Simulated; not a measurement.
SrTe (rock salt, Fm-3m) is relaxed with r²SCAN in a plane-wave PAW code. What lattice parameters of the conventional cell result?

a = 6.706 Å.

Is it a metal or does it have a gap at this level?

A gap of 2.17 eV, indirect.

Measured, for comparison: a (Å) 6.659 [temperature not stated; as given in S. C. Rakesh Roshan, N. Yedukondalu, Rajmohan Muthaiah et al., ACS Applied Energy Materials (2021), arXiv:2110.13857] against 6.706. The calculation is for a static lattice.

Symmetry was held in the r²SCAN relaxation. Scalar-relativistic: spin–orbit coupling is off unless named, which matters more the heavier the elements.

Potentials: the later of the program's two PAW sets.
